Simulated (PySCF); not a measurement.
# H2O: core binding energies at several levels of theory, part 2 of 2

PySCF 2.14.0. Atoms count from 0. Earlier steps stand in the parts before.

### Step 10. X-ray photoelectron lines: CAM-B3LYP, X2C

The job: settings as JSON, then the geometry in Å.

```
{"job": {"kind": "xps", "xc": "CAM-B3LYP"}, "charge": 0, "multiplicity": 1}
O      0.005858     0.386880     0.002812
H     -0.754244    -0.203603    -0.013631
H      0.754396    -0.218217    -0.008360
```

Method: delta-SCF UKS CAM-B3LYP, pcX-2 on the ionised atom, pcseg-1 elsewhere, spin-free X2C.

Standard output:

```text
ground state, core basis on atom 0 (O), 55 functions
  cycle   1  E = -76.40825730  |g| = 6.61e-01
  cycle   2  E = -76.37302924  |g| = 8.29e-01
  cycle   3  E = -76.48364409  |g| = 3.01e-02
  cycle   4  E = -76.48376783  |g| = 4.44e-03
  cycle   5  E = -76.48377111  |g| = 6.49e-04
  cycle   6  E = -76.48377109  |g| = 3.44e-05
  E(ground) = -76.48379191 Eh
hole in O 1s of atom 0
  cycle   1  E = -55.89165276  |g| = 2.21e+00
  cycle   2  E = -55.96158730  |g| = 1.78e+00
  cycle   3  E = -56.63931436  |g| = 1.97e-01
  cycle   4  E = -56.64820819  |g| = 1.13e-02
  cycle   5  E = -56.64826424  |g| = 3.16e-03
  cycle   6  E = -56.64827286  |g| = 9.42e-04
  cycle   7  E = -56.64827391  |g| = 1.70e-04
  E(ion) = -56.64830983 Eh   <S^2> = 0.7567   hole on atom = 1.000   binding energy = 539.751 eV
```

Run time: 0.58 s. Hardware: 1 thread of Arm Neoverse V1, shared host.

Binding energies by hole, beside the orbital energy of the ground state; the difference holds orbital relaxation and, for a density functional, its self-interaction error:

```csv
hole,stands for,environment,ΔSCF (eV),−ε (eV),⟨S²⟩,measured (eV)
O1s on O0,O0,oxygen bonded to 2 H,539.75,522.9,0.757,539.90
```

Measured: gas; Zheng, Zhang, Jin, Southworth, Cheng, Phys. Chem. Chem. Phys. 2022, 24, 13587.

### Step 11. Core-electron binding energies: SCAN, X2C

The job: settings as JSON, then the geometry in Å.

```
{"job": {"kind": "xps", "basis": "pcX-1"}, "charge": 0, "multiplicity": 1}
O      0.005858     0.386880     0.002812
H     -0.754244    -0.203603    -0.013631
H      0.754396    -0.218217    -0.008360
```

Level: delta-SCF UKS SCAN, pcX-1 on the ionised atom, pcseg-1 elsewhere, spin-free X2C.

Standard output:

```text
ground state, core basis on atom 0 (O), 34 functions
  cycle   1  E = -76.33176963  |g| = 7.50e-01
  cycle   2  E = -76.22036633  |g| = 1.11e+00
  cycle   3  E = -76.42395352  |g| = 3.73e-02
  cycle   4  E = -76.42407589  |g| = 8.71e-03
  cycle   5  E = -76.42408395  |g| = 1.67e-03
  cycle   6  E = -76.42408377  |g| = 6.44e-05
  E(ground) = -76.42226018 Eh
hole in O 1s of atom 0
  cycle   1  E = -55.85324212  |g| = 2.19e+00
  cycle   2  E = -55.69963770  |g| = 1.94e+00
  cycle   3  E = -56.57039436  |g| = 2.97e-01
  cycle   4  E = -56.58978873  |g| = 1.81e-02
  cycle   5  E = -56.58986699  |g| = 8.03e-03
  cycle   6  E = -56.58988896  |g| = 1.65e-03
  cycle   7  E = -56.58989054  |g| = 3.13e-04
  E(ion) = -56.59059285 Eh   <S^2> = 0.7605   hole on atom = 1.000   binding energy = 539.647 eV
```

It took 0.42 s on 1 thread of Arm Neoverse V1, shared host.

The holes in one table. −ε is the ground-state orbital energy:

```csv
hole,stands for,environment,ΔSCF (eV),−ε (eV),⟨S²⟩,measured (eV)
O1s on O0,O0,oxygen bonded to 2 H,539.65,515.7,0.761,539.90
```

Measured: gas; Zheng, Zhang, Jin, Southworth, Cheng, Phys. Chem. Chem. Phys. 2022, 24, 13587.

### Step 12. X-ray photoelectron lines: SCAN, X2C

The job: settings as JSON, then the geometry in Å.

```
{"job": {"kind": "xps", "basis": "cc-pCVTZ"}, "charge": 0, "multiplicity": 1}
O      0.005858     0.386880     0.002812
H     -0.754244    -0.203603    -0.013631
H      0.754396    -0.218217    -0.008360
```

Method: delta-SCF UKS SCAN, cc-pCVTZ on the ionised atom, pcseg-1 elsewhere, spin-free X2C.

Standard output:

```text
ground state, core basis on atom 0 (O), 53 functions
  cycle   1  E = -76.37376863  |g| = 7.63e-01
  cycle   2  E = -76.20850951  |g| = 1.24e+00
  cycle   3  E = -76.47184378  |g| = 4.41e-02
  cycle   4  E = -76.47203612  |g| = 9.76e-03
  cycle   5  E = -76.47204578  |g| = 2.28e-03
  cycle   6  E = -76.47204798  |g| = 7.44e-05
  E(ground) = -76.47019218 Eh
hole in O 1s of atom 0
  cycle   1  E = -55.88152547  |g| = 2.19e+00
  cycle   2  E = -55.71842406  |g| = 1.97e+00
  cycle   3  E = -56.61518690  |g| = 2.87e-01
  cycle   4  E = -56.63304307  |g| = 2.15e-02
  cycle   5  E = -56.63314176  |g| = 8.31e-03
  cycle   6  E = -56.63316402  |g| = 1.73e-03
  cycle   7  E = -56.63316573  |g| = 4.02e-04
  E(ion) = -56.63347609 Eh   <S^2> = 0.7610   hole on atom = 1.000   binding energy = 539.785 eV
```

Run time: 0.55 s. Hardware: 1 thread of Arm Neoverse V1, shared host.

The holes in one table. −ε is the ground-state orbital energy:

```csv
hole,stands for,environment,ΔSCF (eV),−ε (eV),⟨S²⟩,measured (eV)
O1s on O0,O0,oxygen bonded to 2 H,539.78,516.3,0.761,539.90
```

Measured: gas; Zheng, Zhang, Jin, Southworth, Cheng, Phys. Chem. Chem. Phys. 2022, 24, 13587.

### Step 13. Core-electron binding energies: SCAN, X2C

The job: settings as JSON, then the geometry in Å.

```
{"job": {"kind": "xps", "basis": "def2-TZVP"}, "charge": 0, "multiplicity": 1}
O      0.005858     0.386880     0.002812
H     -0.754244    -0.203603    -0.013631
H      0.754396    -0.218217    -0.008360
```

With the program's defaults for keys left out, this is: delta-SCF UKS SCAN, def2-TZVP on the ionised atom, pcseg-1 elsewhere, spin-free X2C.

Standard output:

```text
ground state, core basis on atom 0 (O), 41 functions
  cycle   1  E = -76.37641477  |g| = 7.51e-01
  cycle   2  E = -76.18597576  |g| = 1.28e+00
  cycle   3  E = -76.47440812  |g| = 4.16e-02
  cycle   4  E = -76.47467354  |g| = 7.45e-03
  cycle   5  E = -76.47468185  |g| = 1.21e-03
  cycle   6  E = -76.47468281  |g| = 6.79e-05
  E(ground) = -76.47347947 Eh
hole in O 1s of atom 0
  cycle   1  E = -55.87775316  |g| = 2.11e+00
  cycle   2  E = -55.75090153  |g| = 1.74e+00
  cycle   3  E = -56.58531878  |g| = 3.31e-01
  cycle   4  E = -56.61397961  |g| = 2.00e-02
  cycle   5  E = -56.61410780  |g| = 7.31e-03
  cycle   6  E = -56.61413053  |g| = 1.19e-03
  cycle   7  E = -56.61413129  |g| = 5.45e-04
  cycle   8  E = -56.61413174  |g| = 6.99e-05
  E(ion) = -56.61484883 Eh   <S^2> = 0.7604   hole on atom = 1.000   binding energy = 540.381 eV
```

Wall time 0.5 s (1 thread of Arm Neoverse V1, shared host).

The holes in one table. −ε is the ground-state orbital energy:

```csv
hole,stands for,environment,ΔSCF (eV),−ε (eV),⟨S²⟩,measured (eV)
O1s on O0,O0,oxygen bonded to 2 H,540.38,516.5,0.760,539.90
```

Measured: gas; Zheng, Zhang, Jin, Southworth, Cheng, Phys. Chem. Chem. Phys. 2022, 24, 13587.

### Step 14. Core holes by ΔSCF: SCAN, X2C

The job: settings as JSON, then the geometry in Å.

```
{"job": {"kind": "xps", "basis": "unc-def2-TZVP"}, "charge": 0, "multiplicity": 1}
O      0.005858     0.386880     0.002812
H     -0.754244    -0.203603    -0.013631
H      0.754396    -0.218217    -0.008360
```

Level: delta-SCF UKS SCAN, unc-def2-TZVP on the ionised atom, pcseg-1 elsewhere, spin-free X2C.

Standard output:

```text
ground state, core basis on atom 0 (O), 56 functions
  cycle   1  E = -76.38079228  |g| = 7.64e-01
  cycle   2  E = -76.18720312  |g| = 1.30e+00
  cycle   3  E = -76.47972456  |g| = 5.36e-02
  cycle   4  E = -76.48000761  |g| = 1.23e-02
  cycle   5  E = -76.48002316  |g| = 2.97e-03
  cycle   6  E = -76.48002426  |g| = 5.91e-05
  E(ground) = -76.47848865 Eh
hole in O 1s of atom 0
  cycle   1  E = -55.87910254  |g| = 2.20e+00
  cycle   2  E = -55.71693583  |g| = 2.00e+00
  cycle   3  E = -56.62494228  |g| = 2.87e-01
  cycle   4  E = -56.64144569  |g| = 2.03e-02
  cycle   5  E = -56.64153442  |g| = 7.88e-03
  cycle   6  E = -56.64155479  |g| = 1.63e-03
  cycle   7  E = -56.64155632  |g| = 3.73e-04
  E(ion) = -56.64172143 Eh   <S^2> = 0.7612   hole on atom = 1.000   binding energy = 539.786 eV
```

Wall time 0.55 s (1 thread of Arm Neoverse V1, shared host).

Binding energies by hole, beside the orbital energy of the ground state; the difference holds orbital relaxation and, for a density functional, its self-interaction error:

```csv
hole,stands for,environment,ΔSCF (eV),−ε (eV),⟨S²⟩,measured (eV)
O1s on O0,O0,oxygen bonded to 2 H,539.79,516.6,0.761,539.90
```

Measured: gas; Zheng, Zhang, Jin, Southworth, Cheng, Phys. Chem. Chem. Phys. 2022, 24, 13587.

### Step 15. X-ray photoelectron lines: SCAN, non-relativistic

The job: settings as JSON, then the geometry in Å.

```
{"job": {"kind": "xps", "x2c": false}, "charge": 0, "multiplicity": 1}
O      0.005858     0.386880     0.002812
H     -0.754244    -0.203603    -0.013631
H      0.754396    -0.218217    -0.008360
```

Method: delta-SCF UKS SCAN, pcX-2 on the ionised atom, pcseg-1 elsewhere, non-relativistic.

Standard output:

```text
ground state, core basis on atom 0 (O), 55 functions
  cycle   1  E = -76.32988723  |g| = 7.54e-01
  cycle   2  E = -76.13937484  |g| = 1.29e+00
  cycle   3  E = -76.42673372  |g| = 4.97e-02
  cycle   4  E = -76.42700555  |g| = 1.08e-02
  cycle   5  E = -76.42701882  |g| = 2.42e-03
  cycle   6  E = -76.42702070  |g| = 3.92e-05
  E(ground) = -76.42535377 Eh
hole in O 1s of atom 0
  cycle   1  E = -55.84051002  |g| = 2.19e+00
  cycle   2  E = -55.67781175  |g| = 1.99e+00
  cycle   3  E = -56.58653955  |g| = 2.81e-01
  cycle   4  E = -56.60264192  |g| = 1.96e-02
  cycle   5  E = -56.60272949  |g| = 7.31e-03
  cycle   6  E = -56.60274744  |g| = 1.54e-03
  cycle   7  E = -56.60274887  |g| = 3.42e-04
  E(ion) = -56.60286706 Eh   <S^2> = 0.7612   hole on atom = 1.000   binding energy = 539.397 eV
```

Wall time 0.54 s (1 thread of Arm Neoverse V1, shared host).

Binding energies by hole, beside the orbital energy of the ground state; the difference holds orbital relaxation and, for a density functional, its self-interaction error:

```csv
hole,stands for,environment,ΔSCF (eV),−ε (eV),⟨S²⟩,measured (eV)
O1s on O0,O0,oxygen bonded to 2 H,539.40,516.2,0.761,539.90
```

Measured: gas; Zheng, Zhang, Jin, Southworth, Cheng, Phys. Chem. Chem. Phys. 2022, 24, 13587.

### Step 16. Summary of results

This closing draws on all 2 parts.

| quantity | value |
| --- | --- |
| point group | C2v |
| rotational constants (main isotopes) | 789.55, 440.60, 282.79 GHz |
| O1s binding energies, SCAN/pcX-2 | O0 539.78 eV |
| O1s binding energies, r2SCAN/pcX-2 | O0 539.73 eV |
| O1s binding energies, B3LYP/pcX-2 | O0 539.70 eV |
| O1s binding energies, PBE0/pcX-2 | O0 539.10 eV |
| O1s binding energies, PBE/pcX-2 | O0 538.83 eV |
| O1s binding energies, TPSS/pcX-2 | O0 539.72 eV |
| O1s binding energies, HF/pcX-2 | O0 539.29 eV |
| O1s binding energies, CAM-B3LYP/pcX-2 | O0 539.75 eV |
| O1s binding energies, SCAN/pcX-1 | O0 539.65 eV |
| O1s binding energies, SCAN/cc-pCVTZ | O0 539.78 eV |
| O1s binding energies, SCAN/def2-TZVP | O0 540.38 eV |
| O1s binding energies, SCAN/unc-def2-TZVP | O0 539.79 eV |
| O1s binding energies, SCAN/pcX-2, non-relativistic | O0 539.40 eV |

What this shows: At SCAN/pcX-2 the measured binding energy compared here is missed by -0.12 eV. At B3LYP/pcX-2 the measured binding energy compared here is missed by -0.20 eV. At PBE0/pcX-2 the measured binding energy compared here is missed by -0.80 eV. At PBE/pcX-2 the measured binding energy compared here is missed by -1.07 eV. At TPSS/pcX-2 the measured binding energy compared here is missed by -0.18 eV. At CAM-B3LYP/pcX-2 the measured binding energy compared here is missed by -0.15 eV. At SCAN/pcX-1 the measured binding energy compared here is missed by -0.25 eV. At SCAN/cc-pCVTZ the measured binding energy compared here is missed by -0.12 eV. At SCAN/pcX-2, non-relativistic the measured binding energy compared here is missed by -0.50 eV.
